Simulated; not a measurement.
# CH2B (doublet): correlated methods under varied settings at scale of all distances = 0.878

What do other methods and options give for CH2B (doublet) at this geometry, and how long do they take?

Computed with an electronic-structure code, Gaussian basis. Level: the settings change from run to run.

18 further runs of the same task are left out: 1 for a known fault of the program, 1 for a mislabelled method, 13 that didn't finish, 3 set aside as unsound or not needed.

## (1) What is computed

The geometry derives from a PBE0/def2-TZVP stationary point (not a proven minimum). All distances are scaled together.

4 atoms, charge 0, spin multiplicity 2.

Atoms are counted from 1 here; the program's logs count them from 0.

Bond lengths: B1–C2 1.213 Å, C2–H3 0.953 Å, C2–H4 0.953 Å. Angles: B1–C2–H3 121.6°, B1–C2–H4 121.6°, H3–C2–H4 116.9°.

## (2) HF/6-31G

in.yaml reads:

```yaml
crystal:
  periodic: [false, false, false]
  atoms:
    - {symbol: B, position_ang: [0.000000, 0.000000, 0.725668]}
    - {symbol: C, position_ang: [0.000000, 0.000000, -0.487592]}
    - {symbol: H, position_ang: [0.000000, -0.812289, -0.986603]}
    - {symbol: H, position_ang: [0.000000, 0.812289, -0.986603]}
basis:
  gaussian: {orbitals: 6-31G}
magnetization: {spin_polarized: true, initial_magnetization: 1}
hamiltonian: {xc: hf}
output: {orbitals: {seedname: orbitals}}
```

Started as:

```console
dft run in.yaml --threads 1 --pin off --events-out ev --progress --plain --max-ram 2393MiB
```

Log:

```text
Functional definition: HF
  name "HF"
  cite "Fock, Z. Phys. 61, 126 (1930) doi:10.1007/BF01340294"
  parent pbe
  exchange = exact_x
  correlation = 0
317 factors; integrals over basis functions are off by at most 2.3e-4 eV
mean field evaluation 1: about -1724.9466 eV, gradient 2.0e1 eV
mean field evaluation 2: about -1724.9494 eV, gradient 2.0e1 eV
mean field evaluation 4: about -1727.4514 eV, gradient 2.4e0 eV
mean field evaluation 8: about -1727.6247 eV, gradient 1.6e-1 eV
mean field evaluation 16: about -1727.6260 eV, gradient 2.0e-5 eV
mean field -1727.62604753 eV, -63.4890862196 hartree, gradient 2.0e-5 eV, S^2 0.806629; 0 other end points of the search recorded, 0 dependent functions left out
reference -1727.62604753 eV, -63.4890862196 hartree; 7, 6 occupied and 15, 16 virtual orbitals, 317 factors
Total energy: -1727.62604753 eV, -63.4890862196 hartree
```

It took 0.12 s on 1 thread of Arm Neoverse V1, shared host.

From the report: ⟨S²⟩ of the determinant 0.807 (pure doublet: 0.75).

## (3) MP2 on ROHF/6-31++G**

Changes to in.yaml since step 2:

```diff
@@ -8,5 +8,4 @@
 basis:
-  gaussian: {orbitals: 6-31G}
-magnetization: {spin_polarized: true, initial_magnetization: 1}
-hamiltonian: {xc: hf}
-output: {orbitals: {seedname: orbitals}}
+  gaussian: {orbitals: "6-31++G**"}
+magnetization: {spin_polarized: false, initial_magnetization: 1}
+correlation: {method: mp2, electrons: outside_noble_gas}
```

Launched as before.

Log:

```text
Functional definition: HF
  name "HF"
  cite "Fock, Z. Phys. 61, 126 (1930) doi:10.1007/BF01340294"
  parent pbe
  exchange = exact_x
  correlation = 0
444 factors; integrals over basis functions are off by at most 9.6e-4 eV
mean field evaluation 1: about -1724.3121 eV, gradient 3.7e1 eV
mean field evaluation 2: about -1724.3199 eV, gradient 3.7e1 eV
mean field evaluation 4: about -1728.1678 eV, gradient 3.4e0 eV
mean field evaluation 8: about -1728.2809 eV, gradient 1.0e-1 eV
mean field evaluation 16: about -1726.4410 eV, gradient 4.8e-2 eV
mean field evaluation 32: about -1726.4411 eV, gradient 8.3e-5 eV
mean field -1728.28101447 eV, -63.5131558107 hartree, gradient 8.4e-7 eV, S^2 0.750000; 4 other end points of the search recorded, 0 dependent functions left out
mean field evaluation 64: about -1725.4969 eV, gradient 9.3e-1 eV
2 core orbitals not correlated: weight in the atoms' cores, before any rotation towards them, 1.000 or more for the frozen orbitals, at most 0.000 for the correlated occupied ones
reference -1728.28101447 eV, -63.5131558107 hartree; 5, 4 occupied and 43, 44 virtual orbitals, 444 factors
second order -5.09697679 eV of doubles, -0.02472190 eV of singles
Total energy: -1733.40271316 eV, -63.7013747659 hartree
```

It took 0.63 s on 1 thread of Arm Neoverse V1, shared host.

## (4) MP2 on ROHF/def2-SVP

Changes to in.yaml since step 3:

```diff
@@ -8,4 +8,6 @@
 basis:
-  gaussian: {orbitals: "6-31++G**"}
+  gaussian: {orbitals: def2-SVP}
 magnetization: {spin_polarized: false, initial_magnetization: 1}
+hamiltonian: {pseudopotentials: {relativity: none}}
 correlation: {method: mp2, electrons: outside_noble_gas}
+scf: {lower_state_search: off}
```

Launched as before.

Log:

```text
Functional definition: HF
  name "HF"
  cite "Fock, Z. Phys. 61, 126 (1930) doi:10.1007/BF01340294"
  parent pbe
  exchange = exact_x
  correlation = 0
these checks for a lower state are left out or cut short: stability, starts, cluster_reference, orbital_swaps, neighbouring_geometries, increment
390 factors; integrals over basis functions are off by at most 1.1e-3 eV
mean field evaluation 1: about -1723.7335 eV, gradient 3.0e1 eV
mean field evaluation 2: about -1723.7365 eV, gradient 3.0e1 eV
mean field evaluation 4: about -1726.6077 eV, gradient 3.0e0 eV
mean field evaluation 8: about -1726.6990 eV, gradient 7.6e-4 eV
mean field -1726.69898340 eV, -63.4550172413 hartree, gradient 1.7e-6 eV, S^2 0.750000; 0 other end points of the search recorded, 0 dependent functions left out
2 core orbitals not correlated: weight in the atoms' cores, before any rotation towards them, 1.000 or more for the frozen orbitals, at most 0.000 for the correlated occupied ones
reference -1726.69898340 eV, -63.4550172413 hartree; 5, 4 occupied and 31, 32 virtual orbitals, 390 factors
second order -4.93843080 eV of doubles, -0.02391090 eV of singles
Total energy: -1731.66132510 eV, -63.6373799353 hartree
Checks for a lower state left out: stability, starts, cluster_reference, orbital_swaps, neighbouring_geometries, increment
```

Wall time 0.15 s (1 thread of Arm Neoverse V1, shared host).

## (5) NEVPT2(3,3)/cc-pVDZ

Changes to in.yaml since step 4:

```diff
@@ -8,6 +8,6 @@
 basis:
-  gaussian: {orbitals: def2-SVP}
+  gaussian: {orbitals: cc-pVDZ}
 magnetization: {spin_polarized: false, initial_magnetization: 1}
-hamiltonian: {pseudopotentials: {relativity: none}}
-correlation: {method: mp2, electrons: outside_noble_gas}
-scf: {lower_state_search: off}
+correlation: {method: sc_nevpt2, electrons: valence, active_space: {window: {electrons: 3, orbitals: 3}}}
+accuracy: high
+output: {forces: true}
```

Same command.

Log:

```text
Functional definition: HF
  name "HF"
  cite "Fock, Z. Phys. 61, 126 (1930) doi:10.1007/BF01340294"
  parent pbe
  exchange = exact_x
  correlation = 0
816 factors; integrals over basis functions are off by at most 3.4e-9 eV
mean field evaluation 1: about -1725.2647 eV, gradient 2.9e1 eV
mean field evaluation 2: about -1725.2663 eV, gradient 2.9e1 eV
mean field evaluation 4: about -1728.0696 eV, gradient 3.0e0 eV
mean field evaluation 8: about -1728.1641 eV, gradient 7.4e-4 eV
mean field evaluation 16: about -1726.2781 eV, gradient 3.2e-2 eV
mean field evaluation 32: about -1726.2762 eV, gradient 5.9e-1 eV
mean field -1728.16413019 eV, -63.5088603928 hartree, gradient 1.0e-8 eV, S^2 0.750000; 4 other end points of the search recorded, 0 dependent functions left out
reference -1728.16413019 eV, -63.5088603928 hartree; 7, 6 occupied and 31, 32 virtual orbitals, 816 factors
state -1728.70806198 eV, -63.5288495174 hartree
state -1728.70806198 eV, -63.5288495174 hartree; corrected -1733.14472806 eV, -63.6918939884 hartree
state -1726.79839247 eV, -63.4586704573 hartree
state -1726.79839247 eV, -63.4586704573 hartree; corrected -1730.83300856 eV, -63.6069398638 hartree
state -1728.70806198 eV, -63.5288495174 hartree; corrected -1733.14472806 eV, -63.6918939884 hartree
the calculation of the forces begins
Total energy: -1733.14472806 eV, -63.6918939884 hartree
Atom 0 at     0.000000     0.000000     0.725668 Å, force    -0.000000     0.000000    15.247400 eV/Å
Atom 1 at     0.000000     0.000000    -0.487592 Å, force     0.000000    -0.000000    -6.914926 eV/Å
Atom 2 at     0.000000    -0.812289    -0.986603 Å, force    -0.000000    -6.531066    -4.166237 eV/Å
Atom 3 at     0.000000     0.812289    -0.986603 Å, force    -0.000000     6.531066    -4.166237 eV/Å
Dipole moment:    -0.000000    -0.000000    -0.027346 e Å
```

It took 1.7 s on 1 thread of Arm Neoverse V1, shared host.

From the report: 5 determinants; active occupations 1.94, 1.00, 0.06.

## (6) BCCD on ROHF/def2-mTZVP

in.yaml reads:

```yaml
crystal:
  periodic: [false, false, false]
  atoms:
    - {symbol: B, position_ang: [0.000000, 0.000000, 0.725668]}
    - {symbol: C, position_ang: [0.000000, 0.000000, -0.487592]}
    - {symbol: H, position_ang: [0.000000, -0.812289, -0.986603]}
    - {symbol: H, position_ang: [0.000000, 0.812289, -0.986603]}
basis:
  gaussian: {orbitals: def2-mTZVP, point_charges: [{charge: 1.00, position_ang: [3.734, -0.021, 0.513]}]}
magnetization: {spin_polarized: false, initial_magnetization: 1}
correlation: {method: bccd, electrons: valence}
scf: {lower_state_search: off}
```

Same command.

Log:

```text
Functional definition: HF
  name "HF"
  cite "Fock, Z. Phys. 61, 126 (1930) doi:10.1007/BF01340294"
  parent pbe
  exchange = exact_x
  correlation = 0
these checks for a lower state are left out or cut short: stability, starts, cluster_reference, orbital_swaps, neighbouring_geometries, increment
422 factors; integrals over basis functions are off by at most 1.4e-3 eV
mean field evaluation 1: about -1725.4286 eV, gradient 3.5e1 eV
mean field evaluation 2: about -1725.4337 eV, gradient 3.5e1 eV
mean field evaluation 4: about -1728.8877 eV, gradient 3.4e0 eV
mean field evaluation 8: about -1729.0053 eV, gradient 1.3e-1 eV
mean field -1729.00545322 eV, -63.5397784437 hartree, gradient 1.7e-6 eV, S^2 0.750000; 0 other end points of the search recorded, 0 dependent functions left out
2 core orbitals not correlated: weight in the atoms' cores, before any rotation towards them, 1.000 or more for the frozen orbitals, at most 0.000 for the correlated occupied ones
reference -1729.00545322 eV, -63.5397784437 hartree; 5, 4 occupied and 37, 38 virtual orbitals, 422 factors
second order -4.89583930 eV of doubles, -0.02583540 eV of singles
cycle   1  -5.29165850 eV  change   -3.7e-1 eV  update   5.9e-2
cycle   2  -5.46294846 eV  change   -1.7e-1 eV  update   2.4e-2
cycle   3  -5.48973982 eV  change   -2.7e-2 eV  update   1.1e-2
cycle   4  -5.48393951 eV  change    5.8e-3 eV  update   4.1e-3
cycle   5  -5.48400542 eV  change   -6.6e-5 eV  update   1.4e-3
cycle   6  -5.48415027 eV  change   -1.4e-4 eV  update   5.7e-4
cycle   7  -5.48443200 eV  change   -2.8e-4 eV  update   2.6e-4
cycle   8  -5.48454523 eV  change   -1.1e-4 eV  update   1.4e-4
cycle   9  -5.48463122 eV  change   -8.6e-5 eV  update   7.0e-5
cycle  10  -5.48463753 eV  change   -6.3e-6 eV  update   2.6e-5
cycle  11  -5.48464141 eV  change   -3.9e-6 eV  update   1.4e-5
cycle  12  -5.48463787 eV  change    3.5e-6 eV  update   9.6e-6
Total energy: -1734.49009108 eV, -63.7413351677 hartree
Checks for a lower state left out: stability, starts, cluster_reference, orbital_swaps, neighbouring_geometries, increment
```

It took 0.9 s on 1 thread of Arm Neoverse V1, shared host.

From the report: correlation -5.4846 eV; largest double amplitude 0.03.

(Continued in part 2 of 2.)
